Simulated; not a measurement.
# B2+ (doublet): the correlation ladder at distance B1–B2 = 3.796 Å, cc-pVTZ, part 2 of 2

Gaussian basis; cc-pVTZ, core rule «outside noble gas», up to 2 orbitals frozen. The steps go on from the part before.

**12. CASSCF and NEVPT2, 5 electrons in 8 orbitals**

in.yaml reads:

```yaml
crystal:
  periodic: [false, false, false]
  atoms:
    - {symbol: B, position_ang: [0.000000, 0.000000, 0.000000]}
    - {symbol: B, position_ang: [0.000000, 0.000000, 3.796000]}
basis:
  gaussian: {orbitals: cc-pVTZ}
total_charge: 1
magnetization: {spin_polarized: false, initial_magnetization: 1}
correlation: {method: sc_nevpt2, electrons: outside_noble_gas, active_space: {window: {electrons: 5, orbitals: 8}, shells: [{species: B, l: s, shell: 2}, {species: B, l: p, shell: 2}]}}
```

On the command line:

```bash
dft run in.yaml --threads 1 --pin off --events-out ev --progress --plain --max-ram 2393MiB
```

Log, cut to the lines that bear on the results:

```text
Functional definition: HF
  name "HF"
  cite "Fock, Z. Phys. 61, 126 (1930) doi:10.1007/BF01340294"
  parent pbe
[...]
635 factors; integrals over basis functions are off by at most 1.7e-7 eV
[...]
mean field -1327.53148948 eV, -48.7858824053 hartree, gradient 7.3e-6 eV, S^2 0.750000; 15 other end points of the search recorded, 0 dependent functions left out
reference -1327.53148948 eV, -48.7858824053 hartree; 5, 4 occupied and 55, 56 virtual orbitals, 635 factors
state -1330.03261779 eV, -48.8777971753 hartree
state -1330.03261779 eV, -48.8777971753 hartree; corrected -1331.02441133 eV, -48.9142449155 hartree
Total energy: -1331.02441133 eV, -48.9142449155 hartree
Checks for a lower state left out: starts, orbital_swaps
```

It took 1.4 s on 1 thread of Arm Neoverse V1, shared host.

From the report: 192 determinants; active occupations 1.87, 1.86, 1.00, 0.06, 0.06, 0.06, 0.06, 0.04.

**13. Full CI**

in.yaml reads:

```yaml
crystal:
  periodic: [false, false, false]
  atoms:
    - {symbol: B, position_ang: [0.000000, 0.000000, 0.000000]}
    - {symbol: B, position_ang: [0.000000, 0.000000, 3.796000]}
basis:
  gaussian: {orbitals: cc-pVTZ}
total_charge: 1
magnetization: {spin_polarized: false, initial_magnetization: 1}
correlation: {method: fci, electrons: outside_noble_gas}
```

The command is unchanged.

Log, cut to the lines that bear on the results:

```text
Functional definition: HF
  name "HF"
  cite "Fock, Z. Phys. 61, 126 (1930) doi:10.1007/BF01340294"
  parent pbe
[...]
635 factors; integrals over basis functions are off by at most 1.7e-7 eV
[...]
mean field -1327.53148948 eV, -48.7858824053 hartree, gradient 7.3e-6 eV, S^2 0.750000; 15 other end points of the search recorded, 0 dependent functions left out
[...]
determinant -1327.53148948 eV, -48.7858824053 hartree, with singles and doubles -1331.19203563 eV, -48.9204049950 hartree
determinant -1326.83492785 eV, -48.7602842375 hartree, with singles and doubles -1330.54137176 eV, -48.8964935388 hartree
determinant -1326.51962544 eV, -48.7486970875 hartree, with singles and doubles -1330.26356536 eV, -48.8862843420 hartree
2 core orbitals not correlated: weight in the atoms' cores, before any rotation towards them, 1.000 or more for the frozen orbitals, at most 0.000 for the correlated occupied ones
reference -1327.53148948 eV, -48.7858824053 hartree; 3, 2 occupied and 55, 56 virtual orbitals, 635 factors
state -1331.29442903 eV, -48.9241678830 hartree
Total energy: -1331.29442903 eV, -48.9241678830 hartree
```

Run time: 2.4 min. Hardware: 1 thread of Arm Neoverse V1, shared host; peak memory 0.79 GiB.

From the report: 6,390,972 determinants, symmetry Ag.

**14. How many determinants matter**

Natural occupations of the FCI state about the gap (report; correlated orbitals 1 to 10): 1.862, 1.844, 0.981, 0.057, 0.053, 0.053, 0.052, 0.052, 0.012, 0.007. The count of effectively unpaired electrons, Σ n²(2 − n)², is 1.20; a single determinant of this spin has 1.

**15. All levels against the top one**

The yardstick is full CI for this spin, exact in this basis with these frozen cores. Rows without a time are mean-field rows or come out of runs for another level: lower rungs of the coupled-cluster runs, CASSCF and MRCISD of the multireference runs, or the Hartree-Fock search. The times of RCCSD(T), UCCSD(T) include forces.

Differences are taken before rounding.

```tsv
method	energy from the lowest ROHF (meV)	from FCI (meV)	time
ROHF	0.0	+3762.9	
UHF	-150.5	+3612.4	
RMP2	-2471.9	+1291.1	
UMP2	-2429.6	+1333.3	
CISD	-3427.1	+335.8	1.9 s
RCCSD	-3652.4	+110.6	
UCCSD	-3656.2	+106.8	
RCCSD(T)	-3737.7	+25.3	8.5 s
UCCSD(T)	-3737.3	+25.6	8.5 s
BCCD(T)	-3737.2	+25.8	4.8 s
RCCSDT	-3760.6	+2.3	
UCCSDT	-3760.6	+2.4	
RCCSDT(Q)	-3762.7	+0.2	36 s
UCCSDT(Q)	-3762.8	+0.2	34 s
CASSCF pair	-596.4	+3166.5	
NEVPT2 pair	-2503.0	+1259.9	1.9 s
MRCISD pair	-3462.1	+300.8	
MRCISD+Q pair	-3823.9	-61.0	2.3 s
CASSCF valence	-2501.1	+1261.8	
NEVPT2 valence	-3492.9	+270.0	1.4 s
MRCISD valence	-3730.7	+32.2	
MRCISD+Q valence	-3777.8	-14.8	3 s
FCI	-3762.9	0	2.4 min
```

Among the levels timed on like hardware and quicker than the yardstick, those that no quicker one beats, quickest first: NEVPT2 valence (1.4 s, +270.0 meV); MRCISD+Q pair (2.3 s, -61.0 meV); MRCISD+Q valence (3 s, -14.8 meV); UCCSDT(Q) (34 s, +0.2 meV).

The program flags RCCSD(T), UCCSD(T), BCCD(T), RCCSDT(Q), UCCSDT(Q) as in doubt (see the logs), so those rows may rest on another solution.

**16. What came out**

What follows sums up all 2 parts.

```
                         quantity                                                                                                value
          FCI from the ROHF energy                                                                                           -3.7629 eV
                    RMP2 from FCI                                                                                          +1291.1 meV
                    UMP2 from FCI                                                                                          +1333.3 meV
                   RCCSD from FCI                                                                                           +110.6 meV
                RCCSD(T) from FCI                                                                                            +25.3 meV
                UCCSD(T) from FCI                                                                                            +25.6 meV
               RCCSDT(Q) from FCI                                                                                             +0.2 meV
               UCCSDT(Q) from FCI                                                                                             +0.2 meV
             NEVPT2 pair from FCI                                                                                          +1259.9 meV
           MRCISD+Q pair from FCI                                                                                            -61.0 meV
          NEVPT2 valence from FCI                                                                                           +270.0 meV
levels within 1 kcal/mol (43 meV)  RCCSD(T), UCCSD(T), BCCD(T), RCCSDT, UCCSDT, RCCSDT(Q), UCCSDT(Q), MRCISD valence, MRCISD+Q valence
                    T1 diagnostic                                                                                                0.025
   effectively unpaired electrons                                                                                                 1.20
```

**Reading.** RCCSD(T) lands +25.3 meV from the yardstick (0.7 % of the correlation energy). MRCISD+Q pair, MRCISD+Q valence fall below full CI: the +Q correction isn't variational, and the cores differ from full CI's. The occupations show static correlation (1.20 effectively unpaired electrons where one determinant has 1). Of the multireference levels listed MRCISD+Q valence comes nearest in total energy (-14.8 meV), which doesn't show that its space is the better one. These misses are within one basis, not against nature; the frozen cores of restricted and unrestricted runs differ, which can shift their rows.

Levels on UHF freeze UHF's core orbitals, full CI those of ROHF, so the U rows can settle a little off it for that reason alone.

With open shells the CI space here admits some higher excitations, so it is larger than plain CISD.

For cost: UCCSDT(Q) gets within 0.2 meV in 34 s, where FCI took 2.4 min; the quickest level in the cost chart, NEVPT2 valence, takes 1.4 s and misses by 270.0 meV.
